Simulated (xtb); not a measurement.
xtb input (GFN2-xTB):

```bash
xtb mol.xyz --gfn 2 --sp --chrg 0 --uhf 1
```
mol.xyz:
```
5

C      0.04224489    -0.56967492     0.04211330
O     -0.04486502     0.78779394    -0.03501777
H      1.07433732    -0.94369547    -0.01301193
H     -0.49479825    -0.99234206     0.90297455
H     -0.47408828    -0.94826445    -0.86250030
```

Output:

```
-----------------------------------------------------------
     |                   =====================                   |
     |                           x T B                           |
     |                   =====================                   |
     |                         S. Grimme                         |
     |          Mulliken Center for Theoretical Chemistry        |
     |                    University of Bonn                     |
      -----------------------------------------------------------

   xtb is free software: you can redistribute it and/or modify it under
   the terms of the GNU Lesser General Public License as published by
   the Free Software Foundation, either version 3 of the License, or
   (at your option) any later version.

   xtb is distributed in the hope that it will be useful,
   but WITHOUT ANY WARRANTY; without even the implied warranty of
   MERCHANTABILITY or FITNESS FOR A PARTICULAR PURPOSE.  See the
   GNU Lesser General Public License for more details.

   Cite this work as:
   * C. Bannwarth, E. Caldeweyher, S. Ehlert, A. Hansen, P. Pracht,
     J. Seibert, S. Spicher, S. Grimme, WIREs Comput. Mol. Sci., 2020, 11,
     e01493. DOI: 10.1002/wcms.1493

   for GFN2-xTB:
   * C. Bannwarth, S. Ehlert and S. Grimme., J. Chem. Theory Comput., 2019,
     15, 1652-1671. DOI: 10.1021/acs.jctc.8b01176
   for GFN1-xTB:
   * S. Grimme, C. Bannwarth, P. Shushkov, J. Chem. Theory Comput., 2017,
     13, 1989-2009. DOI: 10.1021/acs.jctc.7b00118
   for GFN0-xTB:
   * P. Pracht, E. Caldeweyher, S. Ehlert, S. Grimme, ChemRxiv, 2019, preprint.
     DOI: 10.26434/chemrxiv.8326202.v1
   for GFN-FF:
   * S. Spicher and S. Grimme, Angew. Chem. Int. Ed., 2020, 59, 15665-15673.
     DOI: 10.1002/anie.202004239

   for ALPB and GBSA implicit solvation:
   * S. Ehlert, M. Stahn, S. Spicher, S. Grimme, J. Chem. Theory Comput.,
     2021, 17, 4250-4261. DOI: 10.1021/acs.jctc.1c00471

   for ddCOSMO and CPCM-X implicit solvation:
   * M. Stahn, S. Ehlert, S. Grimme, J. Phys. Chem. A,
     2023, XX, XXXX-XXXX. DOI: 10.1021/acs.jpca.3c04382

   for DFT-D4:
   * E. Caldeweyher, C. Bannwarth and S. Grimme, J. Chem. Phys., 2017,
     147, 034112. DOI: 10.1063/1.4993215
   * E. Caldeweyher, S. Ehlert, A. Hansen, H. Neugebauer, S. Spicher,
     C. Bannwarth and S. Grimme, J. Chem. Phys., 2019, 150, 154122.
     DOI: 10.1063/1.5090222
   * E. Caldeweyher, J.-M. Mewes, S. Ehlert and S. Grimme, Phys. Chem. Chem. Phys.
     2020, 22, 8499-8512. DOI: 10.1039/D0CP00502A

   for sTDA-xTB:
   * S. Grimme and C. Bannwarth, J. Chem. Phys., 2016, 145, 054103.
     DOI: 10.1063/1.4959605

   in the mass-spec context:
   * V. Asgeirsson, C. Bauer and S. Grimme, Chem. Sci., 2017, 8, 4879.
     DOI: 10.1039/c7sc00601b
   * J. Koopman and S. Grimme, ACS Omega 2019, 4, 12, 15120-15133.
     DOI: 10.1021/acsomega.9b02011

   for metadynamics refer to:
   * S. Grimme, J. Chem. Theory Comput., 2019, 155, 2847-2862
     DOI: 10.1021/acs.jctc.9b00143

   for SPH calculations refer to:
   * S. Spicher and S. Grimme, J. Chem. Theory Comput., 2021, 17, 1701-1714
     DOI: 10.1021/acs.jctc.0c01306

   for ONIOM refer to:
   * C. Plett, A. Katbashev, S. Ehlert, S. Grimme, M. Bursch,
     Phys. Chem. Chem. Phys., 2023, 25, 17860-17868. DOI: 10.1039/D3CP02178E

   for DIPRO refer to:
   * J. Kohn, N. Gildemeister, S. Grimme, D. Fazzi, A. Hansen,
     J. Chem. Phys., 2023, just accepted.

   for PTB refer to:
   * S. Grimme, M. Mueller, A. Hansen, J. Chem. Phys., 2023, 158, 124111.
     DOI: 10.1063/5.0137838

   with help from (in alphabetical order)
   P. Atkinson, C. Bannwarth, F. Bohle, G. Brandenburg, E. Caldeweyher
   M. Checinski, S. Dohm, S. Ehlert, S. Ehrlich, I. Gerasimov, C. Hölzer
   A. Katbashev, J. Kohn, J. Koopman, C. Lavigne, S. Lehtola, F. März, M. Müller,
   F. Musil, H. Neugebauer, J. Pisarek, C. Plett, P. Pracht, F. Pultar,
   J. Seibert, P. Shushkov, S. Spicher, M. Stahn, M. Steiner, T. Strunk,
   J. Stückrath, T. Rose, and J. Unsleber

   ID    Z sym.   atoms
    1    6 C      1
    2    8 O      2
    3    1 H      3-5

           -------------------------------------------------
          |                Calculation Setup                |
           -------------------------------------------------

           -------------------------------------------------
          |                 G F N 2 - x T B                 |
           -------------------------------------------------

        Reference                      10.1021/acs.jctc.8b01176
      * Hamiltonian:
        H0-scaling (s, p, d)           1.850000    2.230000    2.230000
        zeta-weighting                 0.500000
      * Dispersion:
        s8                             2.700000
        a1                             0.520000
        a2                             5.000000
        s9                             5.000000
      * Repulsion:
        kExp                           1.500000    1.000000
        rExp                           1.000000
      * Coulomb:
        alpha                          2.000000
        third order                    shell-resolved
        anisotropic                    true
        a3                             3.000000
        a5                             4.000000
        cn-shift                       1.200000
        cn-exp                         4.000000
        max-rad                        5.000000

          ...................................................
          :                      SETUP                      :
          :.................................................:
          :  # basis functions                  11          :
          :  # atomic orbitals                  11          :
          :  # shells                            7          :
          :  # electrons                        13          :
          :  max. iterations                   250          :
          :  Hamiltonian                  GFN2-xTB          :
          :  restarted?                      false          :
          :  GBSA solvation                  false          :
          :  PC potential                    false          :
          :  electronic temp.          300.0000000     K    :
          :  accuracy                    1.0000000          :
          :  -> integral cutoff          0.2500000E+02      :
          :  -> integral neglect         0.1000000E-07      :
          :  -> SCF convergence          0.1000000E-05 Eh   :
          :  -> wf. convergence          0.1000000E-03 e    :
          :  Broyden damping             0.4000000          :
          :  net charge                          0          :
          :  unpaired electrons                  1          :
          ...................................................

 iter      E             dE          RMSdq      gap      omega  full diag
   1     -7.6665620 -0.766656E+01  0.384E+00   14.81       0.0  T
   2     -7.6775386 -0.109766E-01  0.203E+00   14.11       1.0  T
   3     -7.6781242 -0.585525E-03  0.101E+00   14.41       1.0  T
   4     -7.6786628 -0.538607E-03  0.165E-01   14.28       1.0  T
   5     -7.6786652 -0.239178E-05  0.507E-02   14.29       1.0  T
   6     -7.6786669 -0.170814E-05  0.124E-02   14.28       3.6  T
   7     -7.6786671 -0.218940E-06  0.529E-03   14.29       8.4  T
   8     -7.6786671 -0.276989E-07  0.989E-04   14.29      45.2  T
   9     -7.6786671 -0.338067E-09  0.185E-04   14.29     241.7  T

   *** convergence criteria satisfied after 9 iterations ***

         #    Occupation            Energy/Eh            Energy/eV
      -------------------------------------------------------------
         1        2.0000           -0.6922681             -18.8376
         2        2.0000           -0.6262482             -17.0411
         3        2.0000           -0.5476622             -14.9026
         4        2.0000           -0.5474361             -14.8965
         5        2.0000           -0.5312163             -14.4551
         6        1.9559           -0.4199508             -11.4274
         7        1.0441           -0.4141048             -11.2684 (HOMO)
         8                          0.1109700               3.0196 (LUMO)
         9                          0.1166681               3.1747
        10                          0.1812956               4.9333
        11                          0.1866370               5.0787
      -------------------------------------------------------------
                  HL-Gap            0.5250748 Eh           14.2880 eV
             Fermi-level           -0.2842976 Eh           -7.7361 eV

 SCC (total)                   0 d,  0 h,  0 min,  0.002 sec
 SCC setup                      ...        0 min,  0.000 sec (  2.571%)
 Dispersion                     ...        0 min,  0.000 sec (  0.938%)
 classical contributions        ...        0 min,  0.000 sec (  0.448%)
 integral evaluation            ...        0 min,  0.000 sec (  6.530%)
 iterations                     ...        0 min,  0.002 sec ( 74.210%)
 molecular gradient             ...        0 min,  0.000 sec ( 11.611%)
 printout                       ...        0 min,  0.000 sec (  3.356%)

         :::::::::::::::::::::::::::::::::::::::::::::::::::::
         ::                     SUMMARY                     ::
         :::::::::::::::::::::::::::::::::::::::::::::::::::::
         :: total energy              -7.621741020747 Eh    ::
         :: gradient norm              0.045821866570 Eh/a0 ::
         :: HOMO-LUMO gap             14.288013382437 eV    ::
         ::.................................................::
         :: SCC energy                -7.678667093705 Eh    ::
         :: -> isotropic ES            0.023985543130 Eh    ::
         :: -> anisotropic ES          0.001275837846 Eh    ::
         :: -> anisotropic XC          0.000336155796 Eh    ::
         :: -> dispersion             -0.000840510642 Eh    ::
         :: repulsion energy           0.056926072958 Eh    ::
         :: add. restraining           0.000000000000 Eh    ::
         :: total charge               0.000000000000 e     ::
         :::::::::::::::::::::::::::::::::::::::::::::::::::::

           -------------------------------------------------
          |                Property Printout                |
           -------------------------------------------------

    * Orbital Energies and Occupations

         #    Occupation            Energy/Eh            Energy/eV
      -------------------------------------------------------------
         1        2.0000           -0.6922681             -18.8376
         2        2.0000           -0.6262482             -17.0411
         3        2.0000           -0.5476622             -14.9026
         4        2.0000           -0.5474361             -14.8965
         5        2.0000           -0.5312163             -14.4551
         6        1.9559           -0.4199508             -11.4274
         7        1.0441           -0.4141048             -11.2684 (HOMO)
         8                          0.1109700               3.0196 (LUMO)
         9                          0.1166681               3.1747
        10                          0.1812956               4.9333
        11                          0.1866370               5.0787
      -------------------------------------------------------------
                  HL-Gap            0.5250748 Eh           14.2880 eV
             Fermi-level           -0.2842976 Eh           -7.7361 eV

     #   Z          covCN         q      C6AA      α(0)
     1   6 C        3.622     0.062    19.981     6.444
     2   8 O        0.853    -0.342    20.564     6.080
     3   1 H        0.923     0.071     2.075     2.252
     4   1 H        0.923     0.071     2.075     2.252
     5   1 H        0.922     0.139     1.470     1.896

 Mol. C6AA /au·bohr⁶  :        170.488976
Note: The following floating-point exceptions are signalling: IEEE_DENORMAL
normal termination of xtb
 Mol. C8AA /au·bohr⁸  :       3420.173443
 Mol. α(0) /au        :         18.924873

Wiberg/Mayer (AO) data.
largest (>0.10) Wiberg bond orders for each atom

 ---------------------------------------------------------------------------
     #   Z sym  total        # sym  WBO       # sym  WBO       # sym  WBO
 ---------------------------------------------------------------------------
     1   6 C    3.953 --     2 O    1.258     3 H    0.933     4 H    0.933
                             5 H    0.828
     2   8 O    1.447 --     1 C    1.258     5 H    0.108
     3   1 H    0.983 --     1 C    0.933
     4   1 H    0.983 --     1 C    0.933
     5   1 H    0.952 --     1 C    0.828     2 O    0.108
 ---------------------------------------------------------------------------

Topologies differ in total number of bonds
Writing topology from bond orders to xtbtopo.mol

molecular dipole:
                 x           y           z       tot (Debye)
 q only:       -0.013      -1.084      -0.079
   full:       -0.006      -1.290      -0.080       3.286
molecular quadrupole (traceless):
                xx          xy          yy          xz          yz          zz
 q only:        0.060       0.192      -0.285       0.126       0.315       0.225
  q+dip:        0.638       0.297      -1.456       0.132       0.400       0.818
   full:        0.352       0.312      -1.230       0.436       0.463       0.879

           -------------------------------------------------
          | TOTAL ENERGY               -7.621741020747 Eh   |
          | GRADIENT NORM               0.045821866570 Eh/α |
          | HOMO-LUMO GAP              14.288013382437 eV   |
           -------------------------------------------------

------------------------------------------------------------------------
------------------------------------------------------------------------
 total:
 SCF:
```
